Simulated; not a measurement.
# The cluster TeAu₂: reading failed and doubtful runs

2 inputs were typed for the cluster TeAu₂. Each is run as it stands; the log then has to tell whether the result can be used.

Method: the settings change from run to run; program: unnamed code, Gaussian basis.

## Step 1: The geometry

An earlier PBE0-D4 in a triple-zeta def2 set relaxation fixed the geometry. Au, Te take a core potential in def2 sets; no spin-orbit term is included.

3 atoms, charge 0, spin multiplicity 1.

Atoms are counted from 1 here; the program's logs count them from 0.

Bond lengths: Au1–Te3 2.513 Å, Au2–Te3 2.513 Å. Angles: Au1–Te3–Au2 86.8°.

## Step 2: Try 1

in.yaml reads:

```yaml
crystal:
  periodic: [false, false, false]
  atoms:
    - {symbol: Au, position_ang: [-1.783954, -0.395488, 0.108821]}
    - {symbol: Au, position_ang: [1.272058, 1.071275, 0.764850]}
    - {symbol: Te, position_ang: [0.511896, -0.675786, -0.873661]}
basis:
  gaussian: {orbitals: def2-SVPD, point_charges: [{charge: 0.50, position_ang: [4.538, 0.879, 0.507]}]}
magnetization: {spin_polarized: true, initial_magnetization: 2}
hamiltonian: {xc: {name: HF}, dispersion: rvv10}
scf: {omitted_lower_state_checks: [starts]}
```

Started as:

```
> dft run in.yaml --threads 4 --pin off --events-out ev --progress --plain --max-ram 3916MiB
```

Output:

```text
Error: inconsistent input (hamiltonian.dispersion, hamiltonian.xc): `dispersion: rvv10` has no transferable b for PBE exchange — Sabatini et al. (2013) fitted b=6.3 to rPW86, and the PBE refits of Peng & Perdew (2017) are task-dependent (b=6.6 S22 / b=10.0 layered). Use `xc: {exchange: rpw86, correlation: pbe}` for the original rVV10 or `xc: r2scan` for the r²SCAN+rVV10 pairing
```

Wall time 0.05 s (4 threads of Arm Neoverse N1, shared host).

**Diagnosis.** Refused before any calculation. The dispersion term doesn't go with the functional. It also asks for charge 0 and multiplicity 3, another species or state than the molecule above. To mend it, leave the dispersion key out, or pick one that has parameters for this functional, and remove the point charge, and set charge and spin to those of the species named.

## Step 3: Try 2

in.yaml reads:

```yaml
crystal:
  periodic: [false, false, false]
  atoms:
    - {symbol: Au, position_ang: [-1.873151, -0.415263, 0.114262]}
    - {symbol: Au, position_ang: [1.335661, 1.124839, 0.803092]}
    - {symbol: Te, position_ang: [0.537491, -0.709576, -0.917344]}
basis:
  gaussian: {orbitals: def2-TZVPD}
hamiltonian: {xc: {name: PBE0}, dispersion: d4}
kpoints: {mp_grid: {grid: [2, 2, 2]}}
output: {forces: true}
```

The command is unchanged.

Output:

```text
Error: invalid value for `basis.gaussian`: such a run doesn't read kpoints; remove what it names
```

Wall time 0.05 s (4 threads of Arm Neoverse N1, shared host).

What is wrong: The program refused the input. The input holds a key that doesn't belong there. Its coordinates are also moved off the relaxed structure. 

## Step 4: Summary

```tsv
try	level	ended	cause	time
1	HF/def2-SVPD	refused	the dispersion term doesn't go with the functional	0.05 s
2	PBE0/def2-TZVPD	refused	the input holds a key that doesn't belong there	0.05 s
```

In words: 2 refused. A refusal costs next to no computing time.
